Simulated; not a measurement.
In r²SCAN (plane waves, PAW), YN in the rock salt structure (Fm-3m) relaxes to a = 4.896 Å. Y has 6 nearest neighbours from 2.45 Å (octahedral); N has 6 nearest neighbours from 2.45 Å (octahedral). Its formation energy from the elements is -1.97 eV/atom, with no fitted shifts.

It is gapped at this level: 0.58 eV (indirect). The valence maximum lies at Γ and the conduction minimum at X (3 equivalent valleys). The screened hybrid HSE06 puts the gap at 1.10 eV. Gap from r²SCAN with spin–orbit coupling: 0.56 eV. Electrons at the band edge weigh 0.15, 0.15, 1.3 mₑ (principal values).

The bulk modulus is 169 GPa. Bader charges are Y +1.97, N -1.97 e.

Measured, for comparison: a (Å) 4.877 [temperature not stated; as given in G. Soto, M.G. Moreno-Armenta, A. Reyes-Serrato, Computational Materials Science (2007), arXiv:cond-mat/0703568] against 4.896; ΔH_f (eV/atom) -1.55 [room temperature; 298 K; as given in Rico Friedrich, Stefano Curtarolo, The Journal of Chemical Physics (2024), arXiv:2310.18187] against -1.97. The calculation is for a static lattice.

The cell was relaxed with r²SCAN under the symmetry of its start. The run is not spin-polarised. The references are the lowest solids computed at this level, not always the standard phases (solids in place of the gases). Scalar-relativistic: spin–orbit coupling is off unless named, which matters more the heavier the elements.

Potentials: the later of the program's two PAW sets.
